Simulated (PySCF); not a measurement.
**Isomers of C4H5N: computed energies against enthalpies of formation**

**Measured values to compare with.**

CRC Handbook of Chemistry and Physics lists, for the gas at 298.15 K: enthalpy of formation of `c1cc[nH]c1` 108.2 kJ/mol; enthalpy of formation of `C=CCC#N` 159.7 kJ/mol; enthalpy of formation of `N#CC1CC1` 182.8 kJ/mol.

How close the calculation comes is told at the end.

Differences of these values give the isomerisation enthalpies. Geometries: PBE0-D3(BJ)/def2-SVP; runs in PySCF, gas phase, with a dispersion term only where the level names one. Total electronic energies (Eh):

```csv
SMILES,PBE0-D3(BJ)/def2-SVP
c1cc[nH]c1,-209.78238
C=CCC#N,-209.73639
N#CC1CC1,-209.73903
```

Geometry of `c1cc[nH]c1` (Å):
```
atom  x, y, z in Å
C1    -0.3579    0.4759   -0.5822
C2    -1.7211    0.0730   -0.6047
C3    -1.7412   -1.3047   -0.5443
N4    -0.4468   -1.7377   -0.4871
C5     0.4058   -0.6704   -0.5101
H6     0.0242    1.4941   -0.6172
H7    -2.5941    0.7205   -0.6600
H8    -2.5736   -2.0053   -0.5388
H9    -0.1621   -2.7044   -0.4242
H10    1.4843   -0.8063   -0.4737
```

Geometry of `C=CCC#N` (Å):
```
atom  x, y, z in Å
C1    -1.2933   -1.0739    0.0351
C2    -0.2743   -0.4151   -0.5120
C3     0.8469    0.2080    0.2743
C4     0.9562    1.6489    0.0571
N5     1.0366    2.7886   -0.1246
H6    -2.0765   -1.5158   -0.5858
H7    -1.3843   -1.1974    1.1191
H8    -0.2153   -0.3018   -1.6002
H9     1.8135   -0.2436   -0.0110
H10    0.7151    0.0252    1.3526
```

Geometry of `N#CC1CC1` (Å):
```
atom  x, y, z in Å
N1     2.810   -0.313   -0.140
C2     1.703   -0.202    0.184
C3     0.326   -0.062    0.575
C4    -0.759   -0.662   -0.290
C5    -0.595    0.818   -0.238
H6     0.173   -0.084    1.658
H7    -0.443   -1.186   -1.194
H8    -1.603   -1.119    0.233
H9    -0.165    1.322   -1.106
H10   -1.322    1.412    0.322
```

Zero-point and thermal terms are left out, so the computed numbers are electronic energies.

## Comparison

Relative to `c1cc[nH]c1`, the lowest by measurement, in kJ/mol (measured: enthalpies at 298.15 K; computed: electronic energies):

```csv
SMILES,measured,PBE0-D3(BJ)/def2-SVP
c1cc[nH]c1,0.0,0.0
C=CCC#N,51.5,120.8
N#CC1CC1,74.6,113.8
```

Measured values: 108.2 kJ/mol (298.15 K; CRC Handbook of Chemistry and Physics) for the first row; the others come from the same table. Mean unsigned miss over the other isomers: PBE0-D3(BJ)/def2-SVP 54.2 kJ/mol. One conformer stands for `C=CCC#N`, not necessarily the lowest, while the measurement averages over conformers. Where a level misses, the cause wasn't examined.

Time and hardware: 3 timed runs behind this (PBE0-D3(BJ)/def2-SVP geometry optimisation; inputs of 10 atoms) took 12 to 34 s of wall time each, on one thread of various AMD EPYC and Arm Neoverse processors. The hosts were shared, so the times are rough.
